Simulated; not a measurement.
# SiH₂− (doublet): correlated methods under varied settings, part 2 of 2

Gaussian basis; the settings change from run to run.

## 8. MRCISD+Q(5,3)/6-31G

in.yaml

```yaml
crystal:
  periodic: [false, false, false]
  atoms:
    - {symbol: Si, position_ang: [0.000000, -0.072260, 0.000000]}
    - {symbol: H, position_ang: [0.000000, 1.006740, 1.115800]}
    - {symbol: H, position_ang: [0.000000, 1.006740, -1.115800]}
basis:
  gaussian: {orbitals: 6-31G}
total_charge: -1
magnetization: {spin_polarized: false, initial_magnetization: 1}
correlation: {method: fic_mrcisd_q, electrons: valence, active_space: {window: {electrons: 5, orbitals: 3}, states: [{multiplicity: 2, weights: [1, 1, 1]}]}}
scf: {lower_state_search: full}
```

Started as:

```
> dft run in.yaml --threads 1 --pin off --events-out ev --progress --plain --max-ram 2393MiB
```

Standard output:

```text
Functional definition: HF
  name "HF"
  cite "Fock, Z. Phys. 61, 126 (1930) doi:10.1007/BF01340294"
  parent pbe
  exchange = exact_x
  correlation = 0
347 factors; integrals over basis functions are off by at most 3.3e-8 eV
mean field evaluation 1: about -7890.5261 eV, gradient 7.3e0 eV
mean field evaluation 2: about -7890.5262 eV, gradient 7.3e0 eV
mean field evaluation 4: about -7890.9143 eV, gradient 5.0e-1 eV
mean field evaluation 8: about -7890.9172 eV, gradient 2.4e-6 eV
mean field evaluation 16: about -7885.6559 eV, gradient 9.2e0 eV
mean field evaluation 32: about -7890.9170 eV, gradient 9.3e-2 eV
mean field -7890.91720241 eV, -289.9858585327 hartree, gradient 2.2e-6 eV, S^2 0.750000; 3 other end points of the search recorded, 0 dependent functions left out
reference -7890.91720241 eV, -289.9858585327 hartree; 9, 8 occupied and 8, 9 virtual orbitals, 347 factors
state -7890.88658284 eV, -289.9847332844 hartree
state -7888.44494169 eV, -289.8950046270 hartree
state -7885.00914988 eV, -289.7687416071 hartree
contracted CI cycle   1: correlation 0.00000000 eV, 0.0000000000 hartree, residual 8.13e0 eV
contracted CI cycle   2: correlation -1.63088978 eV, -0.0599340938 hartree, residual 1.43e0 eV
contracted CI cycle   3: correlation -1.70667246 eV, -0.0627190561 hartree, residual 3.90e-1 eV
contracted CI cycle   4: correlation -1.71201186 eV, -0.0629152753 hartree, residual 9.81e-2 eV
contracted CI cycle   5: correlation -1.71235676 eV, -0.0629279504 hartree, residual 3.16e-2 eV
contracted CI cycle   6: correlation -1.71238687 eV, -0.0629290569 hartree, residual 1.06e-2 eV
contracted CI cycle   7: correlation -1.71238923 eV, -0.0629291434 hartree, residual 2.33e-3 eV
contracted CI cycle   8: correlation -1.71238935 eV, -0.0629291479 hartree, residual 4.87e-4 eV
state -7890.88658284 eV, -289.9847332844 hartree; corrected -7892.69733019 eV, -290.0512770223 hartree
contracted CI cycle   1: correlation 0.00000000 eV, 0.0000000000 hartree, residual 8.09e0 eV
contracted CI cycle   2: correlation -1.73986012 eV, -0.0639386802 hartree, residual 1.52e0 eV
contracted CI cycle   3: correlation -1.81745473 eV, -0.0667902296 hartree, residual 3.89e-1 eV
contracted CI cycle   4: correlation -1.82251463 eV, -0.0669761774 hartree, residual 1.06e-1 eV
contracted CI cycle   5: correlation -1.82292080 eV, -0.0669911037 hartree, residual 3.14e-2 eV
contracted CI cycle   6: correlation -1.82295721 eV, -0.0669924417 hartree, residual 9.03e-3 eV
contracted CI cycle   7: correlation -1.82296044 eV, -0.0669925604 hartree, residual 2.73e-3 eV
contracted CI cycle   8: correlation -1.82296068 eV, -0.0669925694 hartree, residual 7.17e-4 eV
contracted CI cycle   9: correlation -1.82296070 eV, -0.0669925701 hartree, residual 1.85e-4 eV
state -7888.44494169 eV, -289.8950046270 hartree; corrected -7890.39159334 eV, -289.9665427557 hartree
contracted CI cycle   1: correlation 0.00000000 eV, 0.0000000000 hartree, residual 8.16e0 eV
contracted CI cycle   2: correlation -2.17806436 eV, -0.0800423888 hartree, residual 1.62e0 eV
contracted CI cycle   3: correlation -2.27957658 eV, -0.0837728941 hartree, residual 5.00e-1 eV
contracted CI cycle   4: correlation -2.29375039 eV, -0.0842937722 hartree, residual 2.62e-1 eV
contracted CI cycle   5: correlation -2.30290069 eV, -0.0846300395 hartree, residual 3.24e-1 eV
contracted CI cycle   6: correlation -2.31097507 eV, -0.0849267673 hartree, residual 2.11e-1 eV
contracted CI cycle   7: correlation -2.31257078 eV, -0.0849854088 hartree, residual 7.40e-2 eV
contracted CI cycle   8: correlation -2.31276187 eV, -0.0849924312 hartree, residual 2.81e-2 eV
contracted CI cycle   9: correlation -2.31278610 eV, -0.0849933215 hartree, residual 8.70e-3 eV
contracted CI cycle  10: correlation -2.31278896 eV, -0.0849934264 hartree, residual 2.74e-3 eV
contracted CI cycle  11: correlation -2.31278925 eV, -0.0849934373 hartree, residual 1.01e-3 eV
contracted CI cycle  12: correlation -2.31278928 eV, -0.0849934385 hartree, residual 2.86e-4 eV
contracted CI cycle  13: correlation -2.31278929 eV, -0.0849934386 hartree, residual 1.15e-4 eV
contracted CI cycle  14: correlation -2.31278929 eV, -0.0849934386 hartree, residual 1.06e-4 eV
contracted CI cycle  15: correlation -2.31278929 eV, -0.0849934386 hartree, residual 9.28e-5 eV
contracted CI cycle  16: correlation -2.31278929 eV, -0.0849934387 hartree, residual 2.97e-5 eV
contracted CI cycle  17: correlation -2.31278929 eV, -0.0849934387 hartree, residual 9.28e-6 eV
state -7885.00914988 eV, -289.7687416071 hartree; corrected -7887.79106732 eV, -289.8709751873 hartree
Total energy: -7890.29333029 eV, -289.9629316551 hartree
```

Run time: 0.36 s. Hardware: 1 thread of Arm Neoverse V2, shared host.

From the report: 1 determinant; active occupations (of the averaged states) 1.67, 1.67, 1.67.

## 9. BCCD on ROHF/6-31++G**

in.yaml

```yaml
crystal:
  periodic: [false, false, false]
  atoms:
    - {symbol: Si, position_ang: [0.000000, -0.072260, 0.000000]}
    - {symbol: H, position_ang: [0.000000, 1.006740, 1.115800]}
    - {symbol: H, position_ang: [0.000000, 1.006740, -1.115800]}
basis:
  gaussian: {orbitals: "6-31++G**"}
total_charge: -1
magnetization: {spin_polarized: false, initial_magnetization: 1}
correlation: {method: bccd, electrons: all, diis_vectors: 4}
scf: {omitted_lower_state_checks: [cluster_reference]}
output: {forces: true}
```

The command is unchanged.

Standard output:

```text
Functional definition: HF
  name "HF"
  cite "Fock, Z. Phys. 61, 126 (1930) doi:10.1007/BF01340294"
  parent pbe
  exchange = exact_x
  correlation = 0
these checks for a lower state are left out or cut short: cluster_reference
307 factors; integrals over basis functions are off by at most 5.1e-4 eV
mean field evaluation 1: about -7891.1307 eV, gradient 9.6e0 eV
mean field evaluation 2: about -7891.1524 eV, gradient 9.6e0 eV
mean field evaluation 4: about -7891.8683 eV, gradient 1.0e0 eV
mean field evaluation 8: about -7891.8871 eV, gradient 2.2e-1 eV
mean field -7891.88802106 eV, -290.0215354601 hartree, gradient 1.9e-6 eV, S^2 0.750000; 0 other end points of the search recorded, 0 dependent functions left out
reference -7891.88802106 eV, -290.0215354601 hartree; 9, 8 occupied and 26, 27 virtual orbitals, 307 factors
second order -2.74979504 eV of doubles, -0.04220580 eV of singles
cycle   1  -3.22705648 eV  change   -4.3e-1 eV  update   5.5e-2
cycle   2  -3.38554182 eV  change   -1.6e-1 eV  update   2.0e-2
cycle   3  -3.39200195 eV  change   -6.5e-3 eV  update   5.2e-3
cycle   4  -3.39169931 eV  change    3.0e-4 eV  update   1.8e-3
cycle   5  -3.39137157 eV  change    3.3e-4 eV  update   6.7e-4
cycle   6  -3.39131294 eV  change    5.9e-5 eV  update   2.3e-4
cycle   7  -3.39139282 eV  change   -8.0e-5 eV  update   1.1e-4
cycle   8  -3.39139347 eV  change   -6.5e-7 eV  update   4.7e-5
cycle   9  -3.39138932 eV  change    4.2e-6 eV  update   1.8e-5
cycle  10  -3.39138373 eV  change    5.6e-6 eV  update   6.6e-6
cycle  11  -3.39138306 eV  change    6.8e-7 eV  update   2.9e-6
cycle  12  -3.39138274 eV  change    3.1e-7 eV  update   1.3e-6
cycle  13  -3.39138289 eV  change   -1.4e-7 eV  update   5.4e-7
the calculation of the forces begins
mean field evaluation 16: about -7891.8718 eV, gradient 1.2e-1 eV
Total energy: -7895.27940394 eV, -290.1461664823 hartree
Atom 0 at     0.000000    -0.072260     0.000000 Å, force     0.000000     0.251410     0.000000 eV/Å
Atom 1 at     0.000000     1.006740     1.115800 Å, force    -0.000000    -0.125705    -0.073578 eV/Å
Atom 2 at     0.000000     1.006740    -1.115800 Å, force    -0.000000    -0.125705     0.073578 eV/Å
Dipole moment:    -0.000000     0.086219     0.000000 e Å
Checks for a lower state left out: cluster_reference
```

It took 2.4 s on 1 thread of Arm Neoverse V2, shared host.

From the report: correlation -3.3914 eV; largest double amplitude 0.06.

## 10. NEVPT2(5,4)/STO-3G

in.yaml

```yaml
crystal:
  periodic: [false, false, false]
  atoms:
    - {symbol: Si, position_ang: [0.000000, -0.072260, 0.000000]}
    - {symbol: H, position_ang: [0.000000, 1.006740, 1.115800]}
    - {symbol: H, position_ang: [0.000000, 1.006740, -1.115800]}
basis:
  gaussian: {orbitals: STO-3G}
total_charge: -1
magnetization: {spin_polarized: false, initial_magnetization: 1}
correlation: {method: sc_nevpt2, electrons: all, active_space: {window: {electrons: 5, orbitals: 4}}}
scf: {lower_state_search: off}
```

Same command.

Standard output:

```text
Functional definition: HF
  name "HF"
  cite "Fock, Z. Phys. 61, 126 (1930) doi:10.1007/BF01340294"
  parent pbe
  exchange = exact_x
  correlation = 0
these checks for a lower state are left out or cut short: stability, starts, cluster_reference, orbital_swaps, neighbouring_geometries, increment
116 factors; integrals over basis functions are off by at most 1.1e-5 eV
mean field evaluation 1: about -7794.8352 eV, gradient 3.4e0 eV
mean field evaluation 2: about -7794.8467 eV, gradient 3.4e0 eV
mean field evaluation 4: about -7794.9160 eV, gradient 8.8e-2 eV
mean field evaluation 8: about -7794.9161 eV, gradient 1.0e-6 eV
mean field -7794.91606952 eV, -286.4578819711 hartree, gradient 1.0e-6 eV, S^2 0.750000; 0 other end points of the search recorded, 0 dependent functions left out
reference -7794.91606952 eV, -286.4578819711 hartree; 9, 8 occupied and 2, 3 virtual orbitals, 116 factors
state -7795.43824696 eV, -286.4770716379 hartree
state -7795.43824696 eV, -286.4770716379 hartree; corrected -7795.85365214 eV, -286.4923374969 hartree
Total energy: -7795.85365214 eV, -286.4923374969 hartree
Checks for a lower state left out: stability, starts, cluster_reference, orbital_swaps, neighbouring_geometries, increment
```

Wall time 0.06 s (1 thread of Arm Neoverse V2, shared host).

From the report: 12 determinants; active occupations 2.00, 1.97, 1.00, 0.03.

## 11. The runs in one table

```tsv
level	correlated	functions	energy (eV)	time
CCSDT(Q)/B on UHF/cc-pVDZ	outside noble gas	28	-7895.5300	3 s
CCSD on UHF/def2-TZVP	all	49	-7899.1336	1.5 s
CCSDT(Q)/B on UHF/6-31G* (relativity set)	outside noble gas	23	-7909.0467	2 s
MRCISD+Q(relaxed)(3,8)/cc-pVDZ (mean of several states)	outside noble gas	28	-7894.7471	3.5 s
HF/6-31++G**		35	-7891.8880	0.12 s
BCCD on ROHF/aug-cc-pVDZ	all	45	-7896.2564	3.6 s
MRCISD+Q(5,3)/6-31G (mean of several states)	valence	17	-7890.2933	0.36 s
BCCD on ROHF/6-31++G**	all	35	-7895.2794	2.4 s
NEVPT2(5,4)/STO-3G	all	11	-7795.8537	0.06 s
```

## 12. What came out

What follows sums up all 2 parts.

| quantity | value |
| --- | --- |
| runs | 9 |
| quickest | NEVPT2(5,4)/STO-3G, 0.06 s |
| slowest | BCCD on ROHF/aug-cc-pVDZ, 3.6 s |

What this shows: Total energies in different bases, with other cores or another treatment of relativity can't be set against each other. BCCD on ROHF/aug-cc-pVDZ took 61 times as long as NEVPT2(5,4)/STO-3G; the jobs differ in more than the method.
